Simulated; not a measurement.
# B2HF (singlet): one geometry, many settings

Aim: run B2HF (singlet) at one geometry under a spread of methods and options, and see what each costs and gives.

The runs use an electronic-structure code, Gaussian basis; the settings change from run to run.

28 further runs of the same task are left out: 12 that didn't finish, 16 set aside as unsound or not needed.

## Step 1: The geometry

The geometry is a PBE0/def2-TZVP stationary point (not a proven minimum) of the parent state, kept for this charge and spin.

4 atoms, charge 0, spin multiplicity 1.

Atoms are counted from 1 here; the program's logs count them from 0.

Bond lengths: B1–B2 1.633 Å, B2–F3 1.328 Å, B2–H4 1.205 Å. Angles: B1–B2–F3 125.5°, B1–B2–H4 114.3°, F3–B2–H4 120.2°.

## Step 2: MP2 on RHF/6-31G*

in.yaml reads:

```yaml
crystal:
  periodic: [false, false, false]
  atoms:
    - {symbol: B, position_ang: [0.000000, -0.285996, 1.615495]}
    - {symbol: B, position_ang: [0.000000, 0.444539, 0.154784]}
    - {symbol: F, position_ang: [0.000000, -0.177695, -1.018097]}
    - {symbol: H, position_ang: [0.000000, 1.648828, 0.202133]}
basis:
  gaussian: {orbitals: "6-31G*", point_charges: [{charge: 1.00, position_ang: [4.811, 0.714, 0.857]}]}
magnetization: {spin_polarized: false}
hamiltonian: {pseudopotentials: {relativity: none}}
correlation: {method: mp2, electrons: outside_noble_gas}
```

Command:

```console
$ dft run in.yaml --threads 1 --pin off --events-out ev --progress --plain --max-ram 2393MiB
```

Output:

```text
Functional definition: HF
  name "HF"
  cite "Fock, Z. Phys. 61, 126 (1930) doi:10.1007/BF01340294"
  parent pbe
  exchange = exact_x
  correlation = 0
440 factors; integrals over basis functions are off by at most 1.0e-3 eV
mean field evaluation 1: about -4060.0939 eV, gradient 2.3e1 eV
mean field evaluation 2: about -4060.0977 eV, gradient 2.3e1 eV
mean field evaluation 4: about -4061.4619 eV, gradient 2.6e0 eV
mean field evaluation 8: about -4061.5028 eV, gradient 1.4e-2 eV
mean field evaluation 16: about -4061.1856 eV, gradient 7.8e0 eV
mean field -4061.50275055 eV, -149.2574730974 hartree, gradient 2.7e-6 eV, S^2 0.000000; 1 other end points of the search recorded, 0 dependent functions left out; unrestricted orbitals would lower it
3 core orbitals not correlated: weight in the atoms' cores, before any rotation towards them, 1.000 or more for the frozen orbitals, at most 0.000 for the correlated occupied ones
reference -4061.50275055 eV, -149.2574730974 hartree; 7, 7 occupied and 37, 37 virtual orbitals, 440 factors
second order -7.99677372 eV of doubles, -0.00000000 eV of singles
Total energy: -4069.49952427 eV, -149.5513491112 hartree
```

It took 1.6 s on 1 thread of Intel Xeon at 2.50GHz, shared host.

## Step 3: BCCD on RHF/cc-pVDZ

in.yaml reads:

```yaml
crystal:
  periodic: [false, false, false]
  atoms:
    - {symbol: B, position_ang: [0.000000, -0.285996, 1.615495]}
    - {symbol: B, position_ang: [0.000000, 0.444539, 0.154784]}
    - {symbol: F, position_ang: [0.000000, -0.177695, -1.018097]}
    - {symbol: H, position_ang: [0.000000, 1.648828, 0.202133]}
basis:
  gaussian: {orbitals: cc-pVDZ}
magnetization: {spin_polarized: false}
correlation: {method: bccd, electrons: all}
output: {forces: true}
```

Same command.

Output:

```text
Functional definition: HF
  name "HF"
  cite "Fock, Z. Phys. 61, 126 (1930) doi:10.1007/BF01340294"
  parent pbe
  exchange = exact_x
  correlation = 0
435 factors; integrals over basis functions are off by at most 1.0e-3 eV
mean field evaluation 1: about -4060.5593 eV, gradient 2.2e1 eV
mean field evaluation 2: about -4060.5604 eV, gradient 2.2e1 eV
mean field evaluation 4: about -4061.9283 eV, gradient 2.5e0 eV
mean field evaluation 8: about -4061.9710 eV, gradient 4.9e-3 eV
mean field evaluation 16: about -4061.9652 eV, gradient 5.0e-1 eV
mean field evaluation 32: about -4061.9659 eV, gradient 6.2e-1 eV
mean field evaluation 64: about -4059.2565 eV, gradient 3.5e-2 eV
mean field -4061.97098035 eV, -149.2746802251 hartree, gradient 3.4e-6 eV, S^2 0.000000; 3 other end points of the search recorded, 0 dependent functions left out; unrestricted orbitals would lower it
mean field evaluation 96: about -4062.5136 eV, gradient 1.5e0 eV
determinant -4061.97098035 eV, -149.2746802251 hartree, with singles and doubles -4071.63644497 eV, -149.6298794985 hartree
determinant -4059.25886558 eV, -149.1750118455 hartree, with singles and doubles -4069.47596648 eV, -149.5504833784 hartree
reference -4061.97098035 eV, -149.2746802251 hartree; 10, 10 occupied and 37, 37 virtual orbitals, 435 factors
second order -8.68661443 eV of doubles, -0.00000000 eV of singles
cycle   1  -9.64331836 eV  change    2.2e-2 eV  update   1.2e-2
cycle   2  -9.64198990 eV  change    1.3e-3 eV  update   4.3e-3
cycle   3  -9.64498509 eV  change   -3.0e-3 eV  update   2.5e-3
cycle   4  -9.64335779 eV  change    1.6e-3 eV  update   1.5e-3
cycle   5  -9.64541657 eV  change   -2.1e-3 eV  update   9.4e-4
cycle   6  -9.64631374 eV  change   -9.0e-4 eV  update   3.8e-4
cycle   7  -9.64632860 eV  change   -1.5e-5 eV  update   1.6e-4
cycle   8  -9.64633771 eV  change   -9.1e-6 eV  update   7.4e-5
cycle   9  -9.64632568 eV  change    1.2e-5 eV  update   3.5e-5
cycle  10  -9.64629790 eV  change    2.8e-5 eV  update   1.7e-5
cycle  11  -9.64628815 eV  change    9.7e-6 eV  update   7.4e-6
cycle  12  -9.64628796 eV  change    2.0e-7 eV  update   3.2e-6
cycle  13  -9.64628779 eV  change    1.6e-7 eV  update   1.2e-6
the calculation of the forces begins
Total energy: -4071.61726815 eV, -149.6291747631 hartree
Atom 0 at     0.000000    -0.285996     1.615495 Å, force     0.000000    -1.602224     2.981354 eV/Å
Atom 1 at     0.000000     0.444539     0.154784 Å, force     0.000000     1.280492    -2.154269 eV/Å
Atom 2 at     0.000000    -0.177695    -1.018097 Å, force    -0.000000    -0.053107    -0.500232 eV/Å
Atom 3 at     0.000000     1.648828     0.202133 Å, force     0.000000     0.374840    -0.326853 eV/Å
Dipole moment:     0.000000     0.193063    -0.273845 e Å
```

It took 13 s on 1 thread of Intel Xeon at 2.50GHz, shared host.

From the report: correlation -9.6463 eV; largest double amplitude 0.12.

## Step 4: CCSD(T) on RHF/def2-SVP

Changes to in.yaml since step 3:

```diff
@@ -8,5 +8,5 @@
 basis:
-  gaussian: {orbitals: cc-pVDZ}
+  gaussian: {orbitals: def2-SVP}
 magnetization: {spin_polarized: false}
-correlation: {method: bccd, electrons: all}
-output: {forces: true}
+correlation: {method: ccsd_t, electrons: valence}
+accuracy: high
```

Launched as before.

Output:

```text
Functional definition: HF
  name "HF"
  cite "Fock, Z. Phys. 61, 126 (1930) doi:10.1007/BF01340294"
  parent pbe
  exchange = exact_x
  correlation = 0
1014 factors; integrals over basis functions are off by at most 3.7e-9 eV
mean field evaluation 1: about -4057.0877 eV, gradient 2.2e1 eV
mean field evaluation 2: about -4057.0891 eV, gradient 2.2e1 eV
mean field evaluation 4: about -4058.4377 eV, gradient 2.5e0 eV
mean field evaluation 8: about -4058.4788 eV, gradient 4.6e-3 eV
mean field evaluation 16: about -4058.4354 eV, gradient 2.5e0 eV
mean field evaluation 32: about -4056.0264 eV, gradient 1.8e0 eV
mean field evaluation 64: about -4055.8015 eV, gradient 1.1e-2 eV
mean field evaluation 96: about -4055.7975 eV, gradient 5.2e-2 eV
mean field -4058.47882821 eV, -149.1463460011 hartree, gradient 2.1e-8 eV, S^2 0.000000; 3 other end points of the search recorded, 0 dependent functions left out; unrestricted orbitals would lower it
determinant -4058.47882821 eV, -149.1463460011 hartree, with singles and doubles -4067.96746353 eV, -149.4950469172 hartree
determinant -4055.80147672 eV, -149.0479551484 hartree, with singles and doubles -4065.76402817 eV, -149.4140721615 hartree
3 core orbitals not correlated: weight in the atoms' cores, before any rotation towards them, 1.000 or more for the frozen orbitals, at most 0.000 for the correlated occupied ones
reference -4058.47882821 eV, -149.1463460011 hartree; 7, 7 occupied and 37, 37 virtual orbitals, 1014 factors
second order -8.50147902 eV of doubles, -0.00000000 eV of singles
cycle   1  -9.49169636 eV  change   -3.1e-3 eV  update   3.4e-3
cycle   2  -9.49204197 eV  change   -3.5e-4 eV  update   2.6e-3
cycle   3  -9.49296032 eV  change   -9.2e-4 eV  update   1.9e-3
cycle   4  -9.49340731 eV  change   -4.5e-4 eV  update   7.1e-4
cycle   5  -9.49466511 eV  change   -1.3e-3 eV  update   3.1e-4
cycle   6  -9.49526887 eV  change   -6.0e-4 eV  update   1.3e-4
cycle   7  -9.49519881 eV  change    7.0e-5 eV  update   6.5e-5
cycle   8  -9.49510518 eV  change    9.4e-5 eV  update   3.4e-5
cycle   9  -9.49508329 eV  change    2.2e-5 eV  update   1.1e-5
cycle  10  -9.49508492 eV  change   -1.6e-6 eV  update   4.0e-6
cycle  11  -9.49508795 eV  change   -3.0e-6 eV  update   1.8e-6
cycle  12  -9.49508800 eV  change   -5.3e-8 eV  update   1.0e-6
cycle  13  -9.49508775 eV  change    2.5e-7 eV  update   6.5e-7
cycle  14  -9.49508712 eV  change    6.3e-7 eV  update   3.9e-7
cycle  15  -9.49508755 eV  change   -4.3e-7 eV  update   1.9e-7
cycle  16  -9.49508768 eV  change   -1.3e-7 eV  update   8.5e-8
cycle  17  -9.49508775 eV  change   -7.1e-8 eV  update   4.4e-8
cycle  18  -9.49508713 eV  change    6.2e-7 eV  update   2.7e-7
cycle  19  -9.49508719 eV  change   -5.6e-8 eV  update   1.8e-7
cycle  20  -9.49508707 eV  change    1.1e-7 eV  update   8.8e-8
cycle  21  -9.49508695 eV  change    1.2e-7 eV  update   5.0e-8
cycle  22  -9.49508692 eV  change    3.3e-8 eV  update   2.3e-8
cycle  23  -9.49508692 eV  change   8.7e-10 eV  update   1.1e-8
cycle  24  -9.49508692 eV  change   -5.0e-9 eV  update   4.0e-9
cycle  25  -9.49508692 eV  change  -3.4e-10 eV  update   1.8e-9
cycle  26  -9.49508692 eV  change   7.7e-10 eV  update  6.5e-10
perturbative correction -0.20464830 eV, -0.0075206862 hartree
Total energy: -4068.17856343 eV, -149.5028046957 hartree
```

It took 9.5 s on 1 thread of Intel Xeon at 2.50GHz, shared host.

From the report: correlation -9.6997 eV; T1 0.017; largest double amplitude 0.12.

## Step 5: CCSD(T)/6-31++G**

Changes to in.yaml since step 4:

```diff
@@ -8,5 +8,6 @@
 basis:
-  gaussian: {orbitals: def2-SVP}
+  gaussian: {orbitals: "6-31++G**"}
 magnetization: {spin_polarized: false}
-correlation: {method: ccsd_t, electrons: valence}
-accuracy: high
+hamiltonian: {xc: {name: PBE0}}
+correlation: {method: ccsd_t, electrons: all}
+output: {forces: true}
```

Launched as before.

Output:

```text
Functional definition: PBE0
  name "PBE0"
  cite "Adamo & Barone, J. Chem. Phys. 110, 6158 (1999) doi:10.1063/1.478522"
  cite "Perdew, Burke & Ernzerhof, Phys. Rev. Lett. 77, 3865 (1996) doi:10.1103/PhysRevLett.77.3865"
  parent pbe
  parameter a = 0.25
  parameter kappa = 0.804
  parameter beta = 0.06672455060314922
  exchange = (1 - a)*pbe_x(kappa = kappa, mu = beta*pi^2/3) + a*exact_x
  correlation = pbe_c(beta = beta)
536 factors; integrals over basis functions are off by at most 1.4e-3 eV
mean field evaluation 1: about -4075.9439 eV, gradient 2.4e1 eV
mean field evaluation 2: about -4075.9372 eV, gradient 2.4e1 eV
mean field evaluation 4: about -4077.0571 eV, gradient 5.2e0 eV
mean field evaluation 8: about -4077.1117 eV, gradient 1.8e-2 eV
mean field evaluation 16: about -4077.1117 eV, gradient 3.2e-6 eV
mean field -4077.11167118 eV, -149.8310903503 hartree, gradient 3.2e-6 eV, S^2 0.000000; 2 other end points of the search recorded, 0 dependent functions left out; unrestricted orbitals would lower it
mean field evaluation 32: about -4061.7510 eV, gradient 1.1e1 eV
unrestricted determinant -4062.66631843 eV, -149.3002334282 hartree, S^2 0.8667
reference -4061.63525450 eV, -149.2623425277 hartree; 10, 10 occupied and 53, 53 virtual orbitals, 536 factors
second order -9.03044835 eV of doubles, -0.30810803 eV of singles
cycle   1  -9.32100798 eV  change    6.2e-3 eV  update   1.1e-1
cycle   2  -9.67705019 eV  change   -3.6e-1 eV  update   4.9e-2
cycle   3  -9.84707976 eV  change   -1.7e-1 eV  update   2.6e-2
cycle   4  -9.85117939 eV  change   -4.1e-3 eV  update   1.1e-2
cycle   5  -9.85140384 eV  change   -2.2e-4 eV  update   5.8e-3
cycle   6  -9.85581655 eV  change   -4.4e-3 eV  update   3.1e-3
cycle   7  -9.85603852 eV  change   -2.2e-4 eV  update   1.6e-3
cycle   8  -9.85634851 eV  change   -3.1e-4 eV  update   8.2e-4
cycle   9  -9.85695097 eV  change   -6.0e-4 eV  update   3.9e-4
cycle  10  -9.85669177 eV  change    2.6e-4 eV  update   1.9e-4
cycle  11  -9.85671417 eV  change   -2.2e-5 eV  update   9.2e-5
cycle  12  -9.85671907 eV  change   -4.9e-6 eV  update   3.3e-5
cycle  13  -9.85675005 eV  change   -3.1e-5 eV  update   1.4e-5
cycle  14  -9.85675297 eV  change   -2.9e-6 eV  update   6.7e-6
cycle  15  -9.85675787 eV  change   -4.9e-6 eV  update   2.9e-6
cycle  16  -9.85675680 eV  change    1.1e-6 eV  update   1.3e-6
cycle  17  -9.85675589 eV  change    9.1e-7 eV  update   5.9e-7
perturbative correction -0.28036195 eV, -0.0103031117 hartree
the calculation of the forces begins
Total energy: -4071.77237234 eV, -149.6348747372 hartree
Atom 0 at     0.000000    -0.285996     1.615495 Å, force     0.000000    -1.412069     2.456178 eV/Å
Atom 1 at     0.000000     0.444539     0.154784 Å, force    -0.000000     1.541523    -1.565718 eV/Å
Atom 2 at     0.000000    -0.177695    -1.018097 Å, force     0.000000    -0.095547    -0.500696 eV/Å
Atom 3 at     0.000000     1.648828     0.202133 Å, force     0.000000    -0.033906    -0.389765 eV/Å
Dipole moment:    -0.000000     0.198589    -0.233866 e Å
```

It took 34 s on 1 thread of Intel Xeon at 2.50GHz, shared host.

From the report: correlation -10.1371 eV; T1 0.010; largest double amplitude 0.10. The orbitals are Kohn-Sham ones, so correlation energy and T1 don't compare with those on Hartree-Fock orbitals.

## Step 6: The runs in one table

```csv
level,correlated,functions,energy (eV),time
MP2 on RHF/6-31G* (beside a point charge),outside noble gas,47,-4069.4995,1.6 s
BCCD on RHF/cc-pVDZ,all,47,-4071.6173,13 s
CCSD(T) on RHF/def2-SVP,valence,47,-4068.1786,9.5 s
CCSD(T)/6-31++G** (on PBE0 orbitals),all,63,-4071.7724,34 s
```

## Step 7: Summary of results

| quantity | value |
| --- | --- |
| runs | 4 |
| quickest | MP2 on RHF/6-31G* (beside a point charge), 1.6 s |
| slowest | CCSD(T)/6-31++G** (on PBE0 orbitals), 34 s |

In words: Total energies in different bases, with other cores or another treatment of relativity can't be set against each other. CCSD(T)/6-31++G** (on PBE0 orbitals) took 21 times as long as MP2 on RHF/6-31G* (beside a point charge); the jobs differ in more than the method.
